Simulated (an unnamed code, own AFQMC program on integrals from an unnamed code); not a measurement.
# CHB (triplet): AFQMC on the coupled-cluster ladder, cc-pVTZ

Aim: compute CHB (triplet) with auxiliary-field quantum Monte Carlo on the same integrals as coupled cluster, and set the energies side by side.

Program: unnamed code, Gaussian basis, and an in-house AFQMC program on its integrals; all values are calculated. Level of theory: cc-pVTZ, frozen cores. These are calculated values, not measurements.

The runs, in order: PBE (unrestricted); CCSD(T) on UHF; r2SCAN (unrestricted); CCSDT(Q) on UHF; PBE0 (unrestricted); B3LYP (unrestricted); CCSD(T) on UHF; wB97M-V (unrestricted); B2PLYP (unrestricted); CCSD(T) on UHF; Phaseless AFQMC, CISD trial on UHF.

1 further run of the same task is left out (for a known fault of the program).

### 1 The geometry

The geometry is a PBE0/def2-TZVP stationary point (not a proven minimum) of the parent state, kept for this charge and spin.

3 atoms, charge 0, spin multiplicity 3.

Atoms are counted from 1 here; the program's logs count them from 0.

Bond lengths: B1–C2 1.464 Å, B1–H3 1.177 Å. Angles: C2–B1–H3 180.0°.

### 2 PBE (unrestricted)

The input, in.yaml:

```yaml
crystal:
  periodic: [false, false, false]
  atoms:
    - {symbol: B, position_ang: [0.000000, 0.000000, 0.095674]}
    - {symbol: C, position_ang: [0.000000, 0.000000, -1.368483]}
    - {symbol: H, position_ang: [0.000000, 0.000000, 1.272810]}
basis:
  gaussian: {orbitals: cc-pVTZ}
magnetization: {spin_polarized: true, initial_magnetization: 2}
hamiltonian: {xc: {name: PBE}}
output: {orbitals: {seedname: orbitals}}
```

On the command line:

```
$ dft run in.yaml --threads 1 --pin off --events-out ev --progress --plain --max-ram 5632MiB --backend cpu
```

The log of the run:

```text
Functional definition: PBE
  name "PBE"
  cite "Perdew, Burke & Ernzerhof, Phys. Rev. Lett. 77, 3865 (1996) doi:10.1103/PhysRevLett.77.3865"
  parent pbe
  parameter kappa = 0.804
  parameter beta = 0.06672455060314922
  exchange = pbe_x(kappa = kappa, mu = beta*pi^2/3)
  correlation = pbe_c(beta = beta)
436 factors; their error is unknown
mean field evaluation 1: about -1718.8032 eV, gradient 1.9e1 eV
mean field evaluation 2: about -1706.1362 eV, gradient 4.3e1 eV
mean field evaluation 4: about -1721.0328 eV, gradient 1.8e0 eV
mean field evaluation 8: about -1721.0503 eV, gradient 1.8e-1 eV
mean field evaluation 16: about -1721.0504 eV, gradient 1.2e-5 eV
mean field evaluation 32: about -1719.5136 eV, gradient 1.3e1 eV
mean field -1721.05042826 eV, -63.2474366685 hartree, gradient 1.3e-6 eV, S^2 2.006345; 5 other end points of the search recorded, 0 dependent functions left out
reference -1721.05045891 eV, -63.2474377949 hartree; 7, 5 occupied and 67, 69 virtual orbitals, 436 factors
Total energy: -1721.05045891 eV, -63.2474377949 hartree
```

It took 1.9 s on 1 thread of AMD EPYC 7R13 (Zen 3), shared host; peak memory 1.7 GiB.

From the report: ⟨S²⟩ of the determinant 2.006 (pure triplet: 2.00).

### 3 CCSD(T) on UHF

Changes to in.yaml since step 2:

```diff
@@ -9,3 +9,2 @@
 magnetization: {spin_polarized: true, initial_magnetization: 2}
-hamiltonian: {xc: {name: PBE}}
-output: {orbitals: {seedname: orbitals}}
+correlation: {method: ccsd_t, electrons: outside_noble_gas, hamiltonian_folder: ham}
```

On the command line:

```
$ dft run in.yaml --threads 1 --pin off --events-out ev --progress --plain --max-ram 16896MiB --backend cuda --devices 0, --max-vram 18GiB
```

The log of the run, shortened:

```text
Functional definition: HF
  name "HF"
  cite "Fock, Z. Phys. 61, 126 (1930) doi:10.1007/BF01340294"
  parent pbe
[...]
430 factors; integrals over basis functions are off by at most 1.4e-3 eV
[...]
mean field -1713.50915740 eV, -62.9703000762 hartree, gradient 3.6e-6 eV, S^2 2.010783; 7 other end points of the search recorded, 0 dependent functions left out
determinant -1713.50915740 eV, -62.9703000762 hartree, with singles and doubles -1719.28157541 eV, -63.1824325256 hartree
determinant -1713.15093175 eV, -62.9571355263 hartree, with singles and doubles -1718.72410135 eV, -63.1619457315 hartree
determinant -1709.48673290 eV, -62.8224787022 hartree, with singles and doubles -1714.48604262 eV, -63.0061999460 hartree
2 core orbitals not correlated: weight in the atoms' cores, before any rotation towards them, 1.000 or more for the frozen orbitals, at most 0.000 for the correlated occupied ones
reference -1713.50915740 eV, -62.9703000762 hartree; 5, 3 occupied and 67, 69 virtual orbitals, 430 factors
second order -4.91162967 eV of doubles, -0.00000000 eV of singles
cycle   1  -5.66238666 eV  change   -4.3e-1 eV  update   1.9e-2
[...]
cycle  10  -5.67874145 eV  change    1.4e-6 eV  update   2.7e-6
perturbative correction -0.23904093 eV, -0.0087845921 hartree
Total energy: -1719.42693978 eV, -63.1877745676 hartree
```

Run time: 3.2 s. Hardware: 1 × NVIDIA H100 80GB HBM3 with 1 thread of AMD EPYC 7R13 (Zen 3), shared host; peak host memory 1.7 GiB.

From the report: ⟨S²⟩ of the determinant 2.011 (pure triplet: 2.00); correlation -5.9178 eV; T1 0.015; largest double amplitude 0.07.

This run also writes the integrals to the folder ham.

### 4 r2SCAN (unrestricted)

Changes to in.yaml since step 3:

```diff
@@ -9,2 +9,2 @@
 magnetization: {spin_polarized: true, initial_magnetization: 2}
-correlation: {method: ccsd_t, electrons: outside_noble_gas, hamiltonian_folder: ham}
+hamiltonian: {xc: {name: r2SCAN}}
```

On the command line:

```
$ dft run in.yaml --threads 1 --pin off --events-out ev --progress --plain --max-ram 5632MiB --backend cpu
```

The log of the run:

```text
Functional definition: r2SCAN
  name "r2SCAN"
  cite "Furness, Kaplan, Ning, Perdew & Sun, J. Phys. Chem. Lett. 11, 8208 (2020) doi:10.1021/acs.jpclett.0c02405"
  cite "Furness, Kaplan, Ning, Perdew & Sun, J. Phys. Chem. Lett. 11, 9248 (2020) doi:10.1021/acs.jpclett.0c03077"
  parent r2scan
  parameter k0 = 0.174
  parameter k1 = 0.065
  parameter a1 = 4.9479
  exchange = r2scan_x(k0 = k0, k1 = k1, a1 = a1)
  correlation = r2scan_c
436 factors; their error is unknown
mean field evaluation 1: about -1720.8826 eV, gradient 1.7e1 eV
mean field evaluation 2: about -1711.3745 eV, gradient 3.8e1 eV
mean field evaluation 4: about -1722.5426 eV, gradient 1.8e0 eV
mean field evaluation 8: about -1722.5683 eV, gradient 2.2e-1 eV
mean field evaluation 16: about -1722.5685 eV, gradient 7.2e-5 eV
mean field evaluation 32: about -1722.1835 eV, gradient 7.2e-5 eV
mean field -1722.56846428 eV, -63.3032234635 hartree, gradient 4.7e-6 eV, S^2 2.012240; 5 other end points of the search recorded, 0 dependent functions left out
reference -1722.56847530 eV, -63.3032238685 hartree; 7, 5 occupied and 67, 69 virtual orbitals, 436 factors
Total energy: -1722.56847530 eV, -63.3032238685 hartree
```

Run time: 5.5 s. Hardware: 1 thread of AMD EPYC 7R13 (Zen 3), shared host; peak memory 1.7 GiB.

From the report: ⟨S²⟩ of the determinant 2.012 (pure triplet: 2.00).

### 5 CCSDT(Q) on UHF

Changes to in.yaml since step 4:

```diff
@@ -9,2 +9,2 @@
 magnetization: {spin_polarized: true, initial_magnetization: 2}
-hamiltonian: {xc: {name: r2SCAN}}
+correlation: {method: ccsdt_q, electrons: outside_noble_gas}
```

On the command line:

```
$ dft run in.yaml --threads 1 --pin off --events-out ev --progress --plain --max-ram 16896MiB --backend cuda --devices 0, --max-vram 18GiB
```

The log of the run, shortened:

```text
Functional definition: HF
  name "HF"
  cite "Fock, Z. Phys. 61, 126 (1930) doi:10.1007/BF01340294"
  parent pbe
[...]
876 factors; integrals over basis functions are off by at most 1.7e-7 eV
[...]
mean field -1713.50916702 eV, -62.9703004297 hartree, gradient 3.6e-6 eV, S^2 2.010783; 7 other end points of the search recorded, 0 dependent functions left out
determinant -1713.50916702 eV, -62.9703004297 hartree, with singles and doubles -1719.28159790 eV, -63.1824333519 hartree
determinant -1713.15094156 eV, -62.9571358871 hartree, with singles and doubles -1718.72411933 eV, -63.1619463923 hartree
determinant -1709.48674390 eV, -62.8224791066 hartree, with singles and doubles -1714.48606022 eV, -63.0062005927 hartree
2 core orbitals not correlated: weight in the atoms' cores, before any rotation towards them, 1.000 or more for the frozen orbitals, at most 0.000 for the correlated occupied ones
reference -1713.50916702 eV, -62.9703004297 hartree; 5, 3 occupied and 67, 69 virtual orbitals, 876 factors
second order -4.91164439 eV of doubles, -0.00000000 eV of singles
cycle   1  -5.44163251 eV  change   -5.3e-1 eV  update   7.0e-2
[...]
cycle  16  -5.95315770 eV  change    7.3e-7 eV  update   7.1e-7
perturbative correction -0.01291639 eV, -0.0004746686 hartree
Total energy: -1719.47524111 eV, -63.1895496088 hartree
```

It took 5.5 s on 1 × NVIDIA H100 80GB HBM3 with 1 thread of AMD EPYC 7R13 (Zen 3), shared host; peak host memory 1.7 GiB.

From the report: ⟨S²⟩ of the determinant 2.011 (pure triplet: 2.00); correlation -5.9661 eV; T1 0.016; largest double amplitude 0.09.

### 6 PBE0 (unrestricted)

Changes to in.yaml since step 5:

```diff
@@ -9,2 +9,3 @@
 magnetization: {spin_polarized: true, initial_magnetization: 2}
-correlation: {method: ccsdt_q, electrons: outside_noble_gas}
+hamiltonian: {xc: {name: PBE0}}
+output: {orbitals: {seedname: orbitals}}
```

On the command line:

```
$ dft run in.yaml --threads 1 --pin off --events-out ev --progress --plain --max-ram 5632MiB --backend cpu
```

The log of the run:

```text
Functional definition: PBE0
  name "PBE0"
  cite "Adamo & Barone, J. Chem. Phys. 110, 6158 (1999) doi:10.1063/1.478522"
  cite "Perdew, Burke & Ernzerhof, Phys. Rev. Lett. 77, 3865 (1996) doi:10.1103/PhysRevLett.77.3865"
  parent pbe
  parameter a = 0.25
  parameter kappa = 0.804
  parameter beta = 0.06672455060314922
  exchange = (1 - a)*pbe_x(kappa = kappa, mu = beta*pi^2/3) + a*exact_x
  correlation = pbe_c(beta = beta)
445 factors; their error is unknown
mean field evaluation 1: about -1720.0004 eV, gradient 1.5e1 eV
mean field evaluation 2: about -1719.4221 eV, gradient 1.7e1 eV
mean field evaluation 4: about -1721.3267 eV, gradient 5.6e-1 eV
mean field evaluation 8: about -1721.3228 eV, gradient 1.6e-1 eV
mean field evaluation 16: about -1721.3229 eV, gradient 2.4e-5 eV
mean field -1721.32292484 eV, -63.2574507332 hartree, gradient 2.9e-6 eV, S^2 2.006475; 1 other end points of the search recorded, 0 dependent functions left out
reference -1721.32294789 eV, -63.2574515802 hartree; 7, 5 occupied and 67, 69 virtual orbitals, 445 factors
Total energy: -1721.32294789 eV, -63.2574515802 hartree
```

Wall time 1.4 s (1 thread of AMD EPYC 7R13 (Zen 3), shared host); peak memory 1.7 GiB.

From the report: ⟨S²⟩ of the determinant 2.006 (pure triplet: 2.00).

### 7 B3LYP (unrestricted)

Changes to in.yaml since step 6:

```diff
@@ -9,3 +9,2 @@
 magnetization: {spin_polarized: true, initial_magnetization: 2}
-hamiltonian: {xc: {name: PBE0}}
-output: {orbitals: {seedname: orbitals}}
+hamiltonian: {xc: {name: B3LYP}}
```

The command is unchanged.

The log of the run, shortened:

```text
Functional definition: B3LYP
  name "B3LYP"
  cite "Stephens, Devlin, Chabalowski & Frisch, J. Phys. Chem. 98, 11623 (1994) doi:10.1021/j100096a001"
  cite "Becke, Phys. Rev. A 38, 3098 (1988) doi:10.1103/PhysRevA.38.3098"
  cite "Lee, Yang & Parr, Phys. Rev. B 37, 785 (1988) doi:10.1103/PhysRevB.37.785"
  cite "Vosko, Wilk & Nusair, Can. J. Phys. 58, 1200 (1980) doi:10.1139/p80-159"
[...]
436 factors; their error is unknown
[...]
mean field -1723.95483366 eV, -63.3541715985 hartree, gradient 1.2e-5 eV, S^2 2.004553; 1 other end points of the search recorded, 0 dependent functions left out
reference -1723.95501593 eV, -63.3541782968 hartree; 7, 5 occupied and 67, 69 virtual orbitals, 436 factors
Total energy: -1723.95501593 eV, -63.3541782968 hartree
```

It took 0.87 s on 1 thread of AMD EPYC 7R13 (Zen 3), shared host; peak memory 1.7 GiB.

From the report: ⟨S²⟩ of the determinant 2.005 (pure triplet: 2.00).

(Continued in part 2 of 2.)
